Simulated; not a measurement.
# BNH₃ (quartet): one geometry, many settings at distance B1–H4 along a hydrogen transfer = 1.422 Å

Aim: run BNH₃ (quartet) at one geometry under a spread of methods and options, and see what each costs and gives.

The runs use an electronic-structure code, Gaussian basis; the settings change from run to run.

15 further runs of the same task are left out: 6 for a known fault of the program, 1 for a mislabelled method, 7 that didn't finish, 1 set aside as unsound or not needed.

**1. What is computed**

The geometry derives from fragments relaxed apart (PBE0/def2-TZVP) and kept rigid, so it is no stationary point. A hydrogen atom is moved between rigid fragments.

5 atoms, charge 0, spin multiplicity 4.

Atoms are counted from 1 here; the program's logs count them from 0.

Bond lengths: B1–H2 1.193 Å, B1–H3 1.193 Å, B1–H4 1.422 Å, H4–N5 1.131 Å. Angles: H2–B1–H3 120.0°, H2–B1–H4 120.0°, H3–B1–H4 120.0°, B1–H4–N5 180.0°.

Coordinates:

```xyz
5

B    -1.2927    0.0000    0.0000
H    -1.8894    1.0336    0.0000
H    -1.8894   -1.0336    0.0000
H     0.1293    0.0000    0.0000
N     1.2603    0.0000    0.0000
```

**2. CCSDT/STO-3G**

File in.yaml:

```yaml
crystal:
  periodic: [false, false, false]
  atoms:
    - {symbol: B, position_ang: [-1.292654, 0.000000, 0.000000]}
    - {symbol: H, position_ang: [-1.889387, 1.033571, 0.000000]}
    - {symbol: H, position_ang: [-1.889387, -1.033571, 0.000000]}
    - {symbol: H, position_ang: [0.129346, 0.000000, 0.000000]}
    - {symbol: N, position_ang: [1.260346, 0.000000, 0.000000]}
basis:
  gaussian: {orbitals: STO-3G}
magnetization: {spin_polarized: false, initial_magnetization: 3}
hamiltonian: {xc: {name: B3LYP}}
correlation: {method: ccsdt, electrons: all}
```

The run is started by

```bash
dft run in.yaml --threads 1 --pin off --events-out ev --progress --plain --max-ram 2393MiB
```

Output:

```text
Functional definition: B3LYP
  name "B3LYP"
  cite "Stephens, Devlin, Chabalowski & Frisch, J. Phys. Chem. 98, 11623 (1994) doi:10.1021/j100096a001"
  cite "Becke, Phys. Rev. A 38, 3098 (1988) doi:10.1103/PhysRevA.38.3098"
  cite "Lee, Yang & Parr, Phys. Rev. B 37, 785 (1988) doi:10.1103/PhysRevB.37.785"
  cite "Vosko, Wilk & Nusair, Can. J. Phys. 58, 1200 (1980) doi:10.1139/p80-159"
  parameter a0 = 0.2
  parameter ax = 0.72
  parameter ac = 0.81
  exchange = (1 - a0 - ax)*slater_x + ax*b88_x + a0*exact_x
  correlation = (1 - ac)*vwn_rpa_c + ac*lyp_c
201 factors; integrals over basis functions are off by at most 2.3e-8 eV
mean field evaluation 1: about -2179.5703 eV, gradient 7.7e0 eV
mean field evaluation 2: about -2179.5468 eV, gradient 7.7e0 eV
mean field evaluation 4: about -2179.9406 eV, gradient 8.4e-1 eV
mean field evaluation 8: about -2179.9533 eV, gradient 5.8e-3 eV
mean field evaluation 16: about -2179.9533 eV, gradient 1.2e-6 eV
mean field -2179.95329154 eV, -80.1118058387 hartree, gradient 1.2e-6 eV, S^2 3.750000; 0 other end points of the search recorded, 0 dependent functions left out
reference -2167.72433545 eV, -79.6623999914 hartree; 9, 6 occupied and 4, 7 virtual orbitals, 201 factors
second order -1.27330868 eV of doubles, -0.23589520 eV of singles
cycle   1  -1.91575505 eV  change   -4.0e-1 eV  update   5.0e-2
cycle   2  -2.12071249 eV  change   -2.0e-1 eV  update   2.0e-2
cycle   3  -2.13986930 eV  change   -1.9e-2 eV  update   6.0e-3
cycle   4  -2.14484272 eV  change   -5.0e-3 eV  update   2.7e-3
cycle   5  -2.14583786 eV  change   -1.0e-3 eV  update   8.0e-4
cycle   6  -2.14578327 eV  change    5.5e-5 eV  update   3.4e-4
cycle   7  -2.14573033 eV  change    5.3e-5 eV  update   1.4e-4
cycle   8  -2.14576322 eV  change   -3.3e-5 eV  update   6.1e-5
cycle   9  -2.14578989 eV  change   -2.7e-5 eV  update   2.0e-5
cycle  10  -2.14578249 eV  change    7.4e-6 eV  update   9.8e-6
cycle  11  -2.14578374 eV  change   -1.3e-6 eV  update   6.0e-6
cycle  12  -2.14578237 eV  change    1.4e-6 eV  update   3.5e-6
cycle  13  -2.14578296 eV  change   -5.9e-7 eV  update   2.5e-6
cycle  14  -2.14578336 eV  change   -4.0e-7 eV  update   1.3e-6
Total energy: -2169.87011881 eV, -79.7412560754 hartree
```

Wall time 0.99 s (1 thread of Arm Neoverse V2, shared host).

From the report: correlation -2.1458 eV; T1 0.018; largest double amplitude 0.09. The orbitals are Kohn-Sham ones, so correlation energy and T1 don't compare with those on Hartree-Fock orbitals.

**3. BCCD on UHF/cc-pVDZ**

Edit in.yaml of step 2 so:

```diff
@@ -9,5 +9,6 @@
 basis:
-  gaussian: {orbitals: STO-3G}
-magnetization: {spin_polarized: false, initial_magnetization: 3}
-hamiltonian: {xc: {name: B3LYP}}
-correlation: {method: ccsdt, electrons: all}
+  gaussian: {orbitals: cc-pVDZ}
+magnetization: {spin_polarized: true, initial_magnetization: 3}
+hamiltonian: {pseudopotentials: {relativity: none}}
+correlation: {method: bccd, electrons: all}
+scf: {lower_state_search: off}
```

The command is unchanged.

Output:

```text
Functional definition: HF
  name "HF"
  cite "Fock, Z. Phys. 61, 126 (1930) doi:10.1007/BF01340294"
  parent pbe
  exchange = exact_x
  correlation = 0
these checks for a lower state are left out or cut short: stability, starts, cluster_reference, orbital_swaps, neighbouring_geometries, increment
399 factors; integrals over basis functions are off by at most 8.5e-4 eV
mean field evaluation 1: about -2194.8190 eV, gradient 9.9e0 eV
mean field evaluation 2: about -2194.8193 eV, gradient 9.9e0 eV
mean field evaluation 4: about -2195.8609 eV, gradient 1.0e0 eV
mean field evaluation 8: about -2195.8761 eV, gradient 1.6e-4 eV
mean field -2195.87609369 eV, -80.6969580247 hartree, gradient 2.5e-6 eV, S^2 3.781512; 0 other end points of the search recorded, 0 dependent functions left out
reference -2195.87609369 eV, -80.6969580247 hartree; 9, 6 occupied and 34, 37 virtual orbitals, 399 factors
second order -5.03434731 eV of doubles, -0.00000000 eV of singles
cycle   1  -5.84739456 eV  change   -8.1e-1 eV  update   6.1e-2
cycle   2  -6.11867597 eV  change   -2.7e-1 eV  update   2.3e-2
cycle   3  -6.13718690 eV  change   -1.9e-2 eV  update   8.7e-3
cycle   4  -6.13085537 eV  change    6.3e-3 eV  update   3.1e-3
cycle   5  -6.13049742 eV  change    3.6e-4 eV  update   1.1e-3
cycle   6  -6.13038033 eV  change    1.2e-4 eV  update   3.9e-4
cycle   7  -6.13035581 eV  change    2.5e-5 eV  update   1.8e-4
cycle   8  -6.13041261 eV  change   -5.7e-5 eV  update   6.3e-5
cycle   9  -6.13040441 eV  change    8.2e-6 eV  update   2.6e-5
cycle  10  -6.13039498 eV  change    9.4e-6 eV  update   1.1e-5
Total energy: -2202.00648867 eV, -80.9222458849 hartree
Checks for a lower state left out: stability, starts, cluster_reference, orbital_swaps, neighbouring_geometries, increment
```

It took 0.75 s on 1 thread of Arm Neoverse V2, shared host.

From the report: ⟨S²⟩ of the determinant 3.782 (pure quartet: 3.75); correlation -6.1304 eV; largest double amplitude 0.04.

**4. CASCI(5,8)/6-31G**

Edit in.yaml of step 3 so:

```diff
@@ -9,6 +9,4 @@
 basis:
-  gaussian: {orbitals: cc-pVDZ}
-magnetization: {spin_polarized: true, initial_magnetization: 3}
-hamiltonian: {pseudopotentials: {relativity: none}}
-correlation: {method: bccd, electrons: all}
-scf: {lower_state_search: off}
+  gaussian: {orbitals: 6-31G}
+magnetization: {spin_polarized: false, initial_magnetization: 3}
+correlation: {active_space: {window: {electrons: 5, orbitals: 8}, fixed_orbitals: true, states: [{multiplicity: 4, weights: [1, 1]}], root: 0}}
```

Same command.

Output:

```text
Functional definition: HF
  name "HF"
  cite "Fock, Z. Phys. 61, 126 (1930) doi:10.1007/BF01340294"
  parent pbe
  exchange = exact_x
  correlation = 0
547 factors; integrals over basis functions are off by at most 1.4e-7 eV
mean field evaluation 1: about -2193.6477 eV, gradient 1.1e1 eV
mean field evaluation 2: about -2193.6448 eV, gradient 1.1e1 eV
mean field evaluation 4: about -2194.6440 eV, gradient 1.4e0 eV
mean field evaluation 8: about -2194.6736 eV, gradient 1.9e-1 eV
mean field evaluation 16: about -2192.8958 eV, gradient 1.6e0 eV
mean field evaluation 32: about -2192.9169 eV, gradient 1.3e-4 eV
mean field -2194.67537187 eV, -80.6528323117 hartree, gradient 2.0e-6 eV, S^2 3.750000; 3 other end points of the search recorded, 0 dependent functions left out
reference -2194.67537187 eV, -80.6528323117 hartree; 9, 6 occupied and 15, 18 virtual orbitals, 547 factors
state -2194.80120772 eV, -80.6574566941 hartree
state -2191.05951684 eV, -80.5199520902 hartree
Total energy: -2194.80120772 eV, -80.6574566941 hartree
```

It took 0.18 s on 1 thread of Arm Neoverse V2, shared host.

From the report: 150 determinants; active occupations (of the averaged states) 1.99, 1.00, 1.00, 0.50, 0.50, 0.00, 0.00, 0.00.

**5. HF/cc-pVDZ**

Edit in.yaml of step 4 so:

```diff
@@ -9,4 +9,5 @@
 basis:
-  gaussian: {orbitals: 6-31G}
+  gaussian: {orbitals: cc-pVDZ}
 magnetization: {spin_polarized: false, initial_magnetization: 3}
-correlation: {active_space: {window: {electrons: 5, orbitals: 8}, fixed_orbitals: true, states: [{multiplicity: 4, weights: [1, 1]}], root: 0}}
+hamiltonian: {xc: hf}
+output: {orbitals: {seedname: orbitals}}
```

Launched as before.

Output:

```text
Functional definition: HF
  name "HF"
  cite "Fock, Z. Phys. 61, 126 (1930) doi:10.1007/BF01340294"
  parent pbe
  exchange = exact_x
  correlation = 0
399 factors; integrals over basis functions are off by at most 8.5e-4 eV
mean field evaluation 1: about -2194.4001 eV, gradient 1.1e1 eV
mean field evaluation 2: about -2194.4003 eV, gradient 1.1e1 eV
mean field evaluation 4: about -2195.4539 eV, gradient 2.0e0 eV
mean field evaluation 8: about -2195.4968 eV, gradient 3.6e-3 eV
mean field -2195.49675701 eV, -80.6830176588 hartree, gradient 9.1e-6 eV, S^2 3.750000; 0 other end points of the search recorded, 0 dependent functions left out
reference -2195.49675701 eV, -80.6830176588 hartree; 9, 6 occupied and 34, 37 virtual orbitals, 399 factors
Total energy: -2195.49675701 eV, -80.6830176588 hartree
```

Wall time 0.15 s (1 thread of Arm Neoverse V2, shared host).

**6. All runs side by side**

Where basis and cores are those of an earlier UCCSDT(Q)/cc-pVDZ run (-2202.0634 eV), and the state is the same kind, the miss against it is given.

| level | correlated | functions | energy (eV) | from UCCSDT(Q) (meV) | time |
| --- | --- | --- | --- | --- | --- |
| CCSDT/STO-3G (on B3LYP orbitals) | all | 13 | -2169.8701 |  | 0.99 s |
| BCCD on UHF/cc-pVDZ | all | 43 | -2202.0065 |  | 0.75 s |
| CASCI(5,8)/6-31G (lowest root of an average) |  | 24 | -2194.8012 |  | 0.18 s |
| HF/cc-pVDZ |  | 43 | -2195.4968 | 6566.7 | 0.15 s |

**7. Outcome**

| quantity | value |
| --- | --- |
| runs | 4 |
| quickest | HF/cc-pVDZ, 0.15 s |
| slowest | CCSDT/STO-3G (on B3LYP orbitals), 0.99 s |

What this shows: Total energies in different bases, with other cores or another treatment of relativity can't be set against each other. CCSDT/STO-3G (on B3LYP orbitals) took 7 times as long as HF/cc-pVDZ; the jobs differ in more than the method. Hartree-Fock, CASSCF and CASCI lack dynamic correlation by design.
